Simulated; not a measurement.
According to DFT-r²SCAN with PAW potentials, Bi2Te3 in the trigonal phase (R-3m; Bi on 6c, Te on 6c, Te on 3a) relaxes to a = 4.418 Å, c = 32.287 Å. Bi has 6 nearest neighbours from 3.07 Å (octahedral); Te on 6c has 3 nearest neighbours from 3.07 Å (trigonal pyramidal); Te on 3a has 6 nearest neighbours from 3.27 Å (octahedral). Against the elements it lies at -0.27 eV/atom, with no fitted shifts.

It is gapped at this level: 0.87 eV (direct). The valence maximum lies at Γ and the conduction minimum at Γ.

Measured, for comparison: a (Å) 4.386 [temperature not stated; as given in Xin Luo, Michael B. Sullivan, Su Ying Quek, Physical Review B (2012), arXiv:1308.1523] against 4.418; c (Å) 30.497 [temperature not stated; as given in Xin Luo, Michael B. Sullivan, Su Ying Quek, Physical Review B (2012), arXiv:1308.1523] against 32.287; ΔH_f (eV/atom) -0.16 [room temperature; 298 K; as given in Amanda Wang, Ryan Kingsbury, Matthew McDermott et al., Scientific Reports (2021), doi:10.1038/s41598-021-94550-5] against -0.27. The calculation is for a static lattice.

Symmetry was held in the r²SCAN relaxation. A crystal of weakly bound layers computed without a dispersion correction: the cell and the soft elastic constants depend strongly on that. The references are the lowest solids computed at this level, not always the standard phases. Scalar-relativistic: spin–orbit coupling is off unless named, which matters more the heavier the elements.

Potentials: the later of the program's two PAW sets.
